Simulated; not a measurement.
# CHAl (singlet): wave-function methods side by side at scale of all distances = 1.978, 6-31G, part 2 of 2

Gaussian basis; 6-31G, core rule «outside noble gas», up to 6 orbitals frozen.

## (12) CASSCF and MRCISD+Q, 2 electrons in 2 orbitals

in.yaml

```yaml
crystal:
  periodic: [false, false, false]
  atoms:
    - {symbol: Al, position_ang: [0.000000, 0.066623, 1.228433]}
    - {symbol: C, position_ang: [0.000000, -0.247068, -2.418360]}
    - {symbol: H, position_ang: [0.000000, 1.160666, -4.066530]}
basis:
  gaussian: {orbitals: 6-31G}
correlation: {method: fic_mrcisd_q, electrons: outside_noble_gas, active_space: {window: {electrons: 2, orbitals: 2}}}
```

Started as:

```
$ dft run in.yaml --threads 1 --pin off --events-out ev --progress --plain --max-ram 2393MiB
```

Output (excerpt; [...] marks lines left out):

```text
Functional definition: HF
  name "HF"
  cite "Fock, Z. Phys. 61, 126 (1930) doi:10.1007/BF01340294"
  parent pbe
[...]
297 factors; integrals over basis functions are off by at most 1.8e-4 eV
[...]
mean field -7616.58832798 eV, -279.9044583444 hartree, gradient 2.9e-6 eV, S^2 0.000000; 6 other end points of the search recorded, 0 dependent functions left out; unrestricted orbitals would lower it
reference -7616.58832798 eV, -279.9044583444 hartree; 10, 10 occupied and 14, 14 virtual orbitals, 297 factors
state -7618.43034807 eV, -279.9721513341 hartree
contracted CI cycle   1: correlation 0.00000000 eV, 0.0000000000 hartree, residual 9.65e0 eV
contracted CI cycle   2: correlation -3.01088948 eV, -0.1106481476 hartree, residual 2.88e0 eV
contracted CI cycle   3: correlation -3.35103053 eV, -0.1231481004 hartree, residual 1.33e0 eV
[...]
contracted CI cycle  11: correlation -4.17590777 eV, -0.1534617801 hartree, residual 1.04e-2 eV
contracted CI cycle  12: correlation -4.17591265 eV, -0.1534619595 hartree, residual 5.33e-3 eV
contracted CI cycle  13: correlation -4.17591421 eV, -0.1534620165 hartree, residual 3.12e-3 eV
contracted CI cycle  14: correlation -4.17591465 eV, -0.1534620329 hartree, residual 1.70e-3 eV
contracted CI cycle  15: correlation -4.17591477 eV, -0.1534620373 hartree, residual 8.96e-4 eV
contracted CI cycle  16: correlation -4.17591481 eV, -0.1534620387 hartree, residual 5.08e-4 eV
contracted CI cycle  17: correlation -4.17591482 eV, -0.1534620391 hartree, residual 2.92e-4 eV
contracted CI cycle  18: correlation -4.17591482 eV, -0.1534620392 hartree, residual 1.44e-4 eV
state -7616.95594369 eV, -279.9179679723 hartree; corrected -7622.58224964 eV, -280.1247309025 hartree
state -7618.43034807 eV, -279.9721513341 hartree; corrected -7622.87246904 eV, -280.1353962685 hartree
[...]
Total energy: -7622.87246904 eV, -280.1353962685 hartree
```

Wall time 1 s (1 thread of Arm Neoverse V1, shared host).

From the report: 4 determinants; active occupations 1.64, 0.36.

## (13) CASSCF and NEVPT2, 2 electrons in 2 orbitals

in.yaml: that of step 12 with these lines changed.

```diff
@@ -8,2 +8,2 @@
   gaussian: {orbitals: 6-31G}
-correlation: {method: fic_mrcisd_q, electrons: outside_noble_gas, active_space: {window: {electrons: 2, orbitals: 2}}}
+correlation: {method: sc_nevpt2, electrons: outside_noble_gas, active_space: {window: {electrons: 2, orbitals: 2}}}
```

Same command.

Output (excerpt; [...] marks lines left out):

```text
Functional definition: HF
  name "HF"
  cite "Fock, Z. Phys. 61, 126 (1930) doi:10.1007/BF01340294"
  parent pbe
[...]
297 factors; integrals over basis functions are off by at most 1.8e-4 eV
[...]
mean field -7616.58832798 eV, -279.9044583444 hartree, gradient 2.9e-6 eV, S^2 0.000000; 6 other end points of the search recorded, 0 dependent functions left out; unrestricted orbitals would lower it
reference -7616.58832798 eV, -279.9044583444 hartree; 10, 10 occupied and 14, 14 virtual orbitals, 297 factors
state -7618.43034807 eV, -279.9721513341 hartree
state -7618.43034807 eV, -279.9721513341 hartree; corrected -7620.95842608 eV, -280.0650564871 hartree
state -7618.34379325 eV, -279.9689705030 hartree
state -7618.34379325 eV, -279.9689705030 hartree; corrected -7620.79082850 eV, -280.0588973898 hartree
state -7618.43034807 eV, -279.9721513341 hartree; corrected -7620.95842608 eV, -280.0650564871 hartree
state -7616.95594369 eV, -279.9179679723 hartree
state -7616.95594369 eV, -279.9179679723 hartree; corrected -7620.08805851 eV, -280.0330710692 hartree
state -7618.43034807 eV, -279.9721513341 hartree; corrected -7620.95842608 eV, -280.0650564871 hartree
[...]
Total energy: -7620.95842608 eV, -280.0650564871 hartree
```

Run time: 0.69 s. Hardware: 1 thread of Arm Neoverse V1, shared host.

From the report: 4 determinants; active occupations 1.64, 0.36.

## (14) CASSCF and MRCISD+Q, 8 electrons in 9 orbitals

in.yaml: that of step 13 with these lines changed.

```diff
@@ -8,2 +8,2 @@
   gaussian: {orbitals: 6-31G}
-correlation: {method: sc_nevpt2, electrons: outside_noble_gas, active_space: {window: {electrons: 2, orbitals: 2}}}
+correlation: {method: fic_mrcisd_q, electrons: outside_noble_gas, active_space: {window: {electrons: 8, orbitals: 9}, shells: [{species: Al, l: s, shell: 3}, {species: Al, l: p, shell: 3}, {species: C, l: s, shell: 2}, {species: C, l: p, shell: 2}, {species: H, l: s, shell: 1}]}}
```

Launched as before.

Output (excerpt; [...] marks lines left out):

```text
Functional definition: HF
  name "HF"
  cite "Fock, Z. Phys. 61, 126 (1930) doi:10.1007/BF01340294"
  parent pbe
[...]
495 factors; integrals over basis functions are off by at most 6.5e-8 eV
[...]
mean field -7616.58836055 eV, -279.9044595414 hartree, gradient 2.8e-6 eV, S^2 0.000000; 6 other end points of the search recorded, 0 dependent functions left out; unrestricted orbitals would lower it
reference -7616.58836055 eV, -279.9044595414 hartree; 10, 10 occupied and 14, 14 virtual orbitals, 495 factors
state -7621.75707994 eV, -280.0944064751 hartree
contracted CI cycle   1: correlation 0.00000000 eV, 0.0000000000 hartree, residual 5.91e0 eV
contracted CI cycle   2: correlation -0.73970886 eV, -0.0271837992 hartree, residual 1.27e0 eV
contracted CI cycle   3: correlation -0.77440945 eV, -0.0284590225 hartree, residual 2.82e-1 eV
contracted CI cycle   4: correlation -0.77650123 eV, -0.0285358940 hartree, residual 7.68e-2 eV
contracted CI cycle   5: correlation -0.77663696 eV, -0.0285408820 hartree, residual 2.16e-2 eV
contracted CI cycle   6: correlation -0.77664655 eV, -0.0285412345 hartree, residual 6.35e-3 eV
contracted CI cycle   7: correlation -0.77664732 eV, -0.0285412627 hartree, residual 1.78e-3 eV
contracted CI cycle   8: correlation -0.77664739 eV, -0.0285412651 hartree, residual 4.46e-4 eV
state -7621.75707994 eV, -280.0944064751 hartree; corrected -7622.54986202 eV, -280.1235406792 hartree
Total energy: -7622.54986202 eV, -280.1235406792 hartree
Checks for a lower state left out: starts, orbital_swaps
```

Run time: 6 s. Hardware: 1 thread of Arm Neoverse V1, shared host; peak memory 0.31 GiB.

From the report: 8,036 determinants; active occupations 1.95, 1.91, 1.64, 1.42, 0.58, 0.36, 0.05, 0.04, 0.04.

## (15) CASSCF and NEVPT2, 8 electrons in 9 orbitals

in.yaml

```yaml
crystal:
  periodic: [false, false, false]
  atoms:
    - {symbol: Al, position_ang: [0.000000, 0.066623, 1.228433]}
    - {symbol: C, position_ang: [0.000000, -0.247068, -2.418360]}
    - {symbol: H, position_ang: [0.000000, 1.160666, -4.066530]}
basis:
  gaussian: {orbitals: 6-31G}
correlation: {method: sc_nevpt2, electrons: outside_noble_gas, active_space: {window: {electrons: 8, orbitals: 9}, shells: [{species: Al, l: s, shell: 3}, {species: Al, l: p, shell: 3}, {species: C, l: s, shell: 2}, {species: C, l: p, shell: 2}, {species: H, l: s, shell: 1}]}}
```

The command is unchanged.

Output (excerpt; [...] marks lines left out):

```text
Functional definition: HF
  name "HF"
  cite "Fock, Z. Phys. 61, 126 (1930) doi:10.1007/BF01340294"
  parent pbe
[...]
495 factors; integrals over basis functions are off by at most 6.5e-8 eV
[...]
mean field -7616.58836055 eV, -279.9044595414 hartree, gradient 2.8e-6 eV, S^2 0.000000; 6 other end points of the search recorded, 0 dependent functions left out; unrestricted orbitals would lower it
reference -7616.58836055 eV, -279.9044595414 hartree; 10, 10 occupied and 14, 14 virtual orbitals, 495 factors
state -7621.75707994 eV, -280.0944064751 hartree
state -7621.75707994 eV, -280.0944064751 hartree; corrected -7622.27507399 eV, -280.1134424055 hartree
Total energy: -7622.27507399 eV, -280.1134424055 hartree
Checks for a lower state left out: starts, orbital_swaps
```

Run time: 4.3 s. Hardware: 1 thread of Arm Neoverse V1, shared host.

From the report: 8,036 determinants; active occupations 1.95, 1.91, 1.64, 1.42, 0.58, 0.36, 0.05, 0.04, 0.04.

## (16) Full CI

in.yaml

```yaml
crystal:
  periodic: [false, false, false]
  atoms:
    - {symbol: Al, position_ang: [0.000000, 0.066623, 1.228433]}
    - {symbol: C, position_ang: [0.000000, -0.247068, -2.418360]}
    - {symbol: H, position_ang: [0.000000, 1.160666, -4.066530]}
basis:
  gaussian: {orbitals: 6-31G}
correlation: {method: fci, electrons: outside_noble_gas}
```

Launched as before.

Output (excerpt; [...] marks lines left out):

```text
Functional definition: HF
  name "HF"
  cite "Fock, Z. Phys. 61, 126 (1930) doi:10.1007/BF01340294"
  parent pbe
[...]
495 factors; integrals over basis functions are off by at most 6.5e-8 eV
[...]
mean field -7616.58836055 eV, -279.9044595414 hartree, gradient 2.8e-6 eV, S^2 0.000000; 6 other end points of the search recorded, 0 dependent functions left out; unrestricted orbitals would lower it
[...]
unrestricted determinant -7620.13003647 eV, -280.0346137308 hartree, S^2 1.8468
6 core orbitals not correlated: weight in the atoms' cores, before any rotation towards them, 1.000 or more for the frozen orbitals, at most 0.000 for the correlated occupied ones
reference -7616.58836055 eV, -279.9044595414 hartree; 4, 4 occupied and 14, 14 virtual orbitals, 495 factors
state -7622.56610715 eV, -280.1241376768 hartree
Total energy: -7622.56610715 eV, -280.1241376768 hartree
```

Wall time 3.4 min (1 thread of Arm Neoverse V1, shared host); peak memory 1 GiB.

From the report: 9,363,600 determinants.

## (17) Natural occupations

Natural occupations of the FCI state about the gap (report; correlated orbitals 1 to 10): 1.943, 1.904, 1.654, 1.403, 0.512, 0.334, 0.099, 0.069, 0.043, 0.010. The count of effectively unpaired electrons, Σ n²(2 − n)², is 2.03; a single determinant of this spin has 0.

## (18) All levels against the top one

The yardstick is full CI for this spin, exact in this basis with these frozen cores. Rows without a time come out of other runs: HF, MP2 and CCSD of CCSD(T), CCSDT of CCSDT(Q), CASSCF and MRCISD of the multireference runs.

Differences are taken before rounding.

```
          method  energy from the lowest RHF (kJ/mol)  from FCI (kJ/mol)     time
             RHF                                  0.0             +576.8         
            RMP2                               -334.5             +242.3         
            CISD                               -426.6             +150.2   0.51 s
           RCCSD                               -542.1              +34.7         
        RCCSD(T)                               -611.6              -34.8    2.2 s
         BCCD(T)                               -588.2              -11.4    2.3 s
          RCCSDT                               -576.7               +0.1         
          CISDTQ                               -558.7              +18.1    4.3 s
       RCCSDT(Q)                               -588.4              -11.7    3.9 s
         RCCSDTQ                               -576.6               +0.1     37 s
     CASSCF pair                               -177.7             +399.0         
     NEVPT2 pair                               -421.7             +155.1   0.69 s
     MRCISD pair                               -510.4              +66.4         
   MRCISD+Q pair                               -606.3              -29.6      1 s
  CASSCF valence                               -498.7              +78.1         
  NEVPT2 valence                               -548.7              +28.1    4.3 s
  MRCISD valence                               -573.6               +3.1         
MRCISD+Q valence                               -575.2               +1.6      6 s
             FCI                               -576.8                  0  3.4 min
```

Among the levels timed on like hardware and quicker than the yardstick, those that no quicker one beats, quickest first: CISD (0.51 s, +150.2 kJ/mol); MRCISD+Q pair (1 s, -29.6 kJ/mol); BCCD(T) (2.3 s, -11.4 kJ/mol); MRCISD+Q valence (6 s, +1.6 kJ/mol); RCCSDTQ (37 s, +0.1 kJ/mol).

Left out of the table: UHF, UMP2, UCCSD, UCCSD(T), UCCSDT, UCCSDT(Q), UCCSDTQ (another determinant or state than the rows shown).

The program flags RCCSD(T), BCCD(T), RCCSDT(Q), RCCSDTQ as in doubt (see the logs), so those rows may rest on another solution; read them beside their warnings.

## (19) What came out

This closing draws on all 2 parts.

| quantity | value |
| --- | --- |
| FCI below the RHF energy | -5.9778 eV |
| RMP2 from FCI | +242.3 kJ/mol |
| RCCSD from FCI | +34.7 kJ/mol |
| RCCSD(T) from FCI | -34.8 kJ/mol |
| RCCSDT(Q) from FCI | -11.7 kJ/mol |
| NEVPT2 pair from FCI | +155.1 kJ/mol |
| MRCISD+Q pair from FCI | -29.6 kJ/mol |
| NEVPT2 valence from FCI | +28.1 kJ/mol |
| levels within 1 kcal/mol (43 meV) | RCCSDT, RCCSDTQ, MRCISD valence, MRCISD+Q valence |
| T1 diagnostic | 0.139 |
| effectively unpaired electrons | 2.03 |

What this shows: RCCSD(T) misses by -34.8 kJ/mol, 6.0 % of the correlation energy. RCCSD(T), BCCD(T), RCCSDT(Q), MRCISD+Q pair fall below full CI, which methods that aren't variational can do. With 2.0 effectively unpaired electrons against 0 the state is strongly multireference. Of the multireference levels listed MRCISD+Q valence comes nearest in total energy (+1.6 kJ/mol), which doesn't show that its space is the better one. These misses are within one basis, not against nature.

For cost: RCCSDTQ gets within 0.1 kJ/mol in 37 s, where FCI took 3.4 min; the quickest level in the cost chart, CISD, takes 0.51 s and misses by 150.2 kJ/mol.
